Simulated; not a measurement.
# The sulfur atom (triplet): density functionals in def2-TZVP, part 2 of 2

Gaussian basis; def2-TZVP, all electrons in the functionals, frozen cores in the correlation of double hybrids and RPA.

### Step 11. r2SCAN0 (unrestricted)

Contents of in.yaml:

```yaml
crystal:
  periodic: [false, false, false]
  atoms:
    - {symbol: S, position_ang: [0.000000, 0.000000, 0.000000]}
basis:
  gaussian: {orbitals: def2-TZVP}
magnetization: {spin_polarized: true, initial_magnetization: 2}
hamiltonian: {xc: {name: r2SCAN0}}
```

On the command line:

```sh
$ dft run in.yaml --threads 1 --pin off --events-out ev --progress --plain --max-ram 2393MiB
```

Output (excerpt; [...] marks lines left out):

```text
Functional definition: r2SCAN0
  name "r2SCAN0"
  cite "Bursch, Neugebauer, Ehlert & Grimme, J. Chem. Phys. 156, 134105 (2022) doi:10.1063/5.0086040"
  cite "Furness, Kaplan, Ning, Perdew & Sun, J. Phys. Chem. Lett. 11, 8208 (2020) doi:10.1021/acs.jpclett.0c02405"
  cite "Furness, Kaplan, Ning, Perdew & Sun, J. Phys. Chem. Lett. 11, 9248 (2020) doi:10.1021/acs.jpclett.0c03077"
  parent r2scan
[...]
271 factors; their error is unknown
[...]
mean field -10832.40199019 eV, -398.0834306736 hartree, gradient 4.9e-5 eV, S^2 2.007388; 0 other end points of the search recorded, 0 dependent functions left out
reference -10832.40199551 eV, -398.0834308693 hartree; 9, 7 occupied and 28, 30 virtual orbitals, 271 factors
Total energy: -10832.40199551 eV, -398.0834308693 hartree
```

Wall time 0.87 s (1 thread of Arm Neoverse V2, shared host).

From the report: ⟨S²⟩ of the determinant 2.007 (pure triplet: 2.00).

### Step 12. BHLYP (unrestricted)

in.yaml: that of step 11 with these lines changed.

```diff
@@ -7,2 +7,2 @@
 magnetization: {spin_polarized: true, initial_magnetization: 2}
-hamiltonian: {xc: {name: r2SCAN0}}
+hamiltonian: {xc: {name: BHLYP}}
```

The command is unchanged.

Output:

```text
Functional definition: BHLYP
  name "BHLYP"
  cite "Becke, J. Chem. Phys. 98, 1372 (1993) doi:10.1063/1.464304"
  cite "Becke, Phys. Rev. A 38, 3098 (1988) doi:10.1103/PhysRevA.38.3098"
  cite "Lee, Yang & Parr, Phys. Rev. B 37, 785 (1988) doi:10.1103/PhysRevB.37.785"
  parameter a = 0.5
  exchange = (1 - a)*b88_x + a*exact_x
  correlation = lyp_c
294 factors; their error is unknown
mean field evaluation 1: about -10833.2528 eV, gradient 4.2e0 eV
mean field evaluation 2: about -10833.3544 eV, gradient 1.1e0 eV
mean field evaluation 4: about -10833.3642 eV, gradient 8.0e-2 eV
mean field evaluation 8: about -10833.4233 eV, gradient 2.6e-3 eV
mean field -10833.42334778 eV, -398.1209648728 hartree, gradient 3.8e-5 eV, S^2 2.005123; 0 other end points of the search recorded, 0 dependent functions left out
reference -10833.42344247 eV, -398.1209683526 hartree; 9, 7 occupied and 28, 30 virtual orbitals, 294 factors
Total energy: -10833.42344247 eV, -398.1209683526 hartree
```

Run time: 0.3 s. Hardware: 1 thread of Arm Neoverse V2, shared host.

From the report: ⟨S²⟩ of the determinant 2.005 (pure triplet: 2.00).

### Step 13. CAM-B3LYP (unrestricted)

in.yaml: that of step 12 with these lines changed.

```diff
@@ -7,2 +7,2 @@
 magnetization: {spin_polarized: true, initial_magnetization: 2}
-hamiltonian: {xc: {name: BHLYP}}
+hamiltonian: {xc: {name: CAM-B3LYP}}
```

The command is unchanged.

Output (excerpt; [...] marks lines left out):

```text
Functional definition: CAM-B3LYP
  name "CAM-B3LYP"
  cite "Yanai, Tew & Handy, Chem. Phys. Lett. 393, 51 (2004) doi:10.1016/j.cplett.2004.06.011"
  cite "Iikura, Tsuneda, Yanai & Hirao, J. Chem. Phys. 115, 3540 (2001) doi:10.1063/1.1383587"
  cite "Becke, Phys. Rev. A 38, 3098 (1988) doi:10.1103/PhysRevA.38.3098"
  cite "Lee, Yang & Parr, Phys. Rev. B 37, 785 (1988) doi:10.1103/PhysRevB.37.785"
  cite "Vosko, Wilk & Nusair, Can. J. Phys. 58, 1200 (1980) doi:10.1139/p80-159"
[...]
  # Exact exchange under (alpha + beta erf(omega r))/r, Becke's under what is left of 1/r.
[...]
271 factors; their error is unknown
45 factors; integrals over basis functions are off by at most 1.3e-4 eV
[...]
mean field -10833.58009242 eV, -398.1267251322 hartree, gradient 3.8e-5 eV, S^2 2.003795; 0 other end points of the search recorded, 0 dependent functions left out
reference -10833.58015957 eV, -398.1267276000 hartree; 9, 7 occupied and 28, 30 virtual orbitals, 271 factors
Total energy: -10833.58015957 eV, -398.1267276000 hartree
```

Wall time 0.39 s (1 thread of Arm Neoverse V2, shared host).

From the report: ⟨S²⟩ of the determinant 2.004 (pure triplet: 2.00).

### Step 14. wB97X-V (unrestricted)

in.yaml: that of step 13 with these lines changed.

```diff
@@ -7,2 +7,2 @@
 magnetization: {spin_polarized: true, initial_magnetization: 2}
-hamiltonian: {xc: {name: CAM-B3LYP}}
+hamiltonian: {xc: {name: wB97X-V}}
```

The command is unchanged.

Output (excerpt; [...] marks lines left out):

```text
Functional definition: wB97X-V
  name "wB97X-V"
  cite "Mardirossian & Head-Gordon, Phys. Chem. Chem. Phys. 16, 9904 (2014) doi:10.1039/C3CP54374A"
  cite "Becke, J. Chem. Phys. 107, 8554 (1997) doi:10.1063/1.475007"
  cite "Vydrov & Van Voorhis, J. Chem. Phys. 133, 244103 (2010) doi:10.1063/1.3521275"
[...]
      + integral(e_c_pw_opposite_spin*poly(b97_u_opposite, cos0, cos1)) + vv10(b, c)
271 factors; their error is unknown
45 factors; integrals over basis functions are off by at most 5.8e-5 eV
[...]
mean field -10831.44491106 eV, -398.0482586643 hartree, gradient 6.5e-5 eV, S^2 2.003571; 0 other end points of the search recorded, 0 dependent functions left out
reference -10831.44491095 eV, -398.0482586604 hartree; 9, 7 occupied and 28, 30 virtual orbitals, 271 factors
Total energy: -10831.44491095 eV, -398.0482586604 hartree
```

Wall time 0.96 s (1 thread of Arm Neoverse V2, shared host).

From the report: ⟨S²⟩ of the determinant 2.004 (pure triplet: 2.00).

### Step 15. wB97M-V (unrestricted)

in.yaml: that of step 14 with these lines changed.

```diff
@@ -7,2 +7,3 @@
 magnetization: {spin_polarized: true, initial_magnetization: 2}
-hamiltonian: {xc: {name: wB97X-V}}
+hamiltonian: {xc: {name: wB97M-V}}
+output: {orbitals: {seedname: orbitals}}
```

The command is unchanged.

Output (excerpt; [...] marks lines left out):

```text
Functional definition: wB97M-V
  name "wB97M-V"
  cite "Mardirossian & Head-Gordon, J. Chem. Phys. 144, 214110 (2016) doi:10.1063/1.4952647"
  cite "Becke, J. Chem. Phys. 107, 8554 (1997) doi:10.1063/1.475007"
  cite "Vydrov & Van Voorhis, J. Chem. Phys. 133, 244103 (2010) doi:10.1063/1.3521275"
  # Of w^i u^j: cxij and so on, Table III.
[...]
  gx(w, u) = 1 - cx + cx01*u + cx10*w
  gss(w, u) = css00 + css04*u^4 + css10*w + css20*w^2 + css43*w^4*u^3
  gos(w, u) = cos00 + cos10*w + (cos20 + cos21*u)*w^2 + (cos60 + cos61*u)*w^6
[...]
      + integral(e_c_pw_mod_opposite_spin*gos(b97_w_opposite, b97_u_opposite)) + vv10(b, c)
264 factors; their error is unknown
45 factors; integrals over basis functions are off by at most 5.8e-5 eV
[...]
mean field -10832.59958105 eV, -398.0906920038 hartree, gradient 3.5e-5 eV, S^2 2.002744; 0 other end points of the search recorded, 0 dependent functions left out
reference -10832.59960353 eV, -398.0906928301 hartree; 9, 7 occupied and 28, 30 virtual orbitals, 264 factors
Total energy: -10832.59960353 eV, -398.0906928301 hartree
```

It took 0.96 s on 1 thread of Arm Neoverse V2, shared host.

From the report: ⟨S²⟩ of the determinant 2.003 (pure triplet: 2.00).

### Step 16. HSE06 (unrestricted)

in.yaml: that of step 15 with these lines changed.

```diff
@@ -7,3 +7,2 @@
 magnetization: {spin_polarized: true, initial_magnetization: 2}
-hamiltonian: {xc: {name: wB97M-V}}
-output: {orbitals: {seedname: orbitals}}
+hamiltonian: {xc: {name: HSE06}}
```

The command is unchanged.

Output (excerpt; [...] marks lines left out):

```text
Functional definition: HSE06
  name "HSE06"
  cite "Heyd, Scuseria & Ernzerhof, J. Chem. Phys. 118, 8207 (2003) doi:10.1063/1.1564060"
  cite "Krukau, Vydrov, Izmaylov & Scuseria, J. Chem. Phys. 125, 224106 (2006) doi:10.1063/1.2404663"
  cite "Heyd & Scuseria, J. Chem. Phys. 120, 7274 (2004) doi:10.1063/1.1668634"
  cite "Ernzerhof & Perdew, J. Chem. Phys. 109, 3313 (1998) doi:10.1063/1.476928"
  cite "Perdew, Burke & Ernzerhof, Phys. Rev. Lett. 77, 3865 (1996) doi:10.1103/PhysRevLett.77.3865"
  parent pbe
[...]
  # The whole range is PBE's own exchange, as in plane waves. The composition of these papers is wPBEh.
[...]
271 factors; their error is unknown
15 factors; integrals over basis functions are off by at most 1.9e-5 eV
[...]
mean field -10829.21462204 eV, -397.9662970547 hartree, gradient 8.3e-6 eV, S^2 2.004859; 0 other end points of the search recorded, 0 dependent functions left out
reference -10829.21464301 eV, -397.9662978252 hartree; 9, 7 occupied and 28, 30 virtual orbitals, 271 factors
Total energy: -10829.21464301 eV, -397.9662978252 hartree
```

It took 0.39 s on 1 thread of Arm Neoverse V2, shared host.

From the report: ⟨S²⟩ of the determinant 2.005 (pure triplet: 2.00).

### Step 17. B2PLYP (unrestricted)

in.yaml: that of step 16 with these lines changed.

```diff
@@ -7,2 +7,3 @@
 magnetization: {spin_polarized: true, initial_magnetization: 2}
-hamiltonian: {xc: {name: HSE06}}
+hamiltonian: {xc: {name: B2PLYP}}
+correlation: {electrons: outside_noble_gas}
```

Launched as before.

Output (excerpt; [...] marks lines left out):

```text
Functional definition: B2PLYP
  name "B2PLYP"
  cite "Grimme, J. Chem. Phys. 124, 034108 (2006) doi:10.1063/1.2148954"
  cite "Becke, Phys. Rev. A 38, 3098 (1988) doi:10.1103/PhysRevA.38.3098"
  cite "Lee, Yang & Parr, Phys. Rev. B 37, 785 (1988) doi:10.1103/PhysRevB.37.785"
[...]
213 factors; integrals over basis functions are off by at most 1.7e-4 eV
[...]
mean field -10828.80983792 eV, -397.9514215125 hartree, gradient 4.8e-6 eV, S^2 2.006086; 0 other end points of the search recorded, 0 dependent functions left out
5 core orbitals not correlated: weight in the atoms' cores, before any rotation towards them, 1.000 or more for the frozen orbitals, at most 0.000 for the correlated occupied ones
reference -10828.80992659 eV, -397.9514247713 hartree; 4, 2 occupied and 28, 30 virtual orbitals, 213 factors
second order -3.86314346 eV of doubles, -0.00000000 eV of singles
Total energy: -10829.85297533 eV, -397.9897561052 hartree
```

It took 0.39 s on 1 thread of Arm Neoverse V2, shared host.

From the report: ⟨S²⟩ of the determinant 2.006 (pure triplet: 2.00).

### Step 18. PBE-QIDH (unrestricted)

in.yaml: that of step 17 with these lines changed.

```diff
@@ -7,3 +7,3 @@
 magnetization: {spin_polarized: true, initial_magnetization: 2}
-hamiltonian: {xc: {name: B2PLYP}}
+hamiltonian: {xc: {name: PBE-QIDH}}
 correlation: {electrons: outside_noble_gas}
```

Launched as before.

Output (excerpt; [...] marks lines left out):

```text
Functional definition: PBE-QIDH
  name "PBE-QIDH"
  cite "Brémond, Sancho-García, Pérez-Jiménez & Adamo, J. Chem. Phys. 141, 031101 (2014) doi:10.1063/1.4890314"
  cite "Perdew, Burke & Ernzerhof, Phys. Rev. Lett. 77, 3865 (1996) doi:10.1103/PhysRevLett.77.3865"
[...]
213 factors; integrals over basis functions are off by at most 1.7e-4 eV
[...]
mean field -10825.89814186 eV, -397.8444186559 hartree, gradient 2.8e-6 eV, S^2 2.008102; 0 other end points of the search recorded, 0 dependent functions left out
5 core orbitals not correlated: weight in the atoms' cores, before any rotation towards them, 1.000 or more for the frozen orbitals, at most 0.000 for the correlated occupied ones
reference -10825.89814835 eV, -397.8444188945 hartree; 4, 2 occupied and 28, 30 virtual orbitals, 213 factors
second order -3.55415186 eV of doubles, -0.00000000 eV of singles
Total energy: -10827.08286563 eV, -397.8879564517 hartree
```

Run time: 0.39 s. Hardware: 1 thread of Arm Neoverse V2, shared host.

From the report: ⟨S²⟩ of the determinant 2.008 (pure triplet: 2.00).

### Step 19. RPA-PBE

Contents of in.yaml:

```yaml
crystal:
  periodic: [false, false, false]
  atoms:
    - {symbol: S, position_ang: [0.000000, 0.000000, 0.000000]}
basis:
  gaussian: {orbitals: def2-TZVP}
magnetization: {spin_polarized: true, initial_magnetization: 2}
hamiltonian: {xc: {name: PBE}}
correlation: {method: rpa, electrons: outside_noble_gas}
```

The command is unchanged.

Output (excerpt; [...] marks lines left out):

```text
Functional definition: PBE
  name "PBE"
  cite "Perdew, Burke & Ernzerhof, Phys. Rev. Lett. 77, 3865 (1996) doi:10.1103/PhysRevLett.77.3865"
  parent pbe
[...]
213 factors; integrals over basis functions are off by at most 1.7e-4 eV
[...]
mean field -10828.45362938 eV, -397.9383310904 hartree, gradient 1.6e-6 eV, S^2 2.003682; 6 other end points of the search recorded, 0 dependent functions left out
5 core orbitals not correlated: weight in the atoms' cores, before any rotation towards them, 1.000 or more for the frozen orbitals, at most 0.000 for the correlated occupied ones
reference -10816.33445462 eV, -397.4929596326 hartree; 4, 2 occupied and 28, 30 virtual orbitals, 213 factors
Total energy: -10822.59496696 eV, -397.7230292176 hartree
```

Wall time 1.2 s (1 thread of Arm Neoverse V2, shared host).

From the report: ⟨S²⟩ of the determinant 2.004 (pure triplet: 2.00).

### Step 20. Side by side

```csv
functional,energy (eV),⟨S²⟩,time
SPW92,-10795.3188,2.002,0.36 s
PBE,-10828.4537,2.004,0.72 s
BLYP,-10833.2925,2.003,0.87 s
revPBE,-10831.2626,2.004,0.72 s
r2SCAN,-10832.4082,2.007,1.8 s
B97M-V,-10830.2898,2.005,2.5 s
PBE0,-10829.4162,2.005,0.3 s
B3LYP,-10833.7337,2.004,0.33 s
r2SCANh,-10832.4043,2.007,0.84 s
r2SCAN0,-10832.4020,2.007,0.87 s
BHLYP,-10833.4234,2.005,0.3 s
CAM-B3LYP,-10833.5802,2.004,0.39 s
wB97X-V,-10831.4449,2.004,0.96 s
wB97M-V,-10832.5996,2.003,0.96 s
HSE06,-10829.2146,2.005,0.39 s
B2PLYP,-10829.8530,2.006,0.39 s
PBE-QIDH,-10827.0829,2.008,0.39 s
RPA-PBE,-10822.5950,2.004,1.2 s
```

Orbital levels of the runs that wrote orbitals: PBE HOMO -6.07, LUMO -5.57 eV; PBE0 HOMO -7.36, LUMO -4.30 eV; wB97M-V HOMO -9.56, LUMO -2.25 eV.

### Step 21. Summary of results

This closing draws on all 2 parts.

| quantity | value |
| --- | --- |
| spread of total energies | 38.4 eV |
| quickest, slowest | PBE0 0.3 s, B97M-V 2.5 s |

What this shows: Total energies of different functionals can't be ranked; only differences within one functional count. These atomic energies are the zero for atomisation energies at the same level.
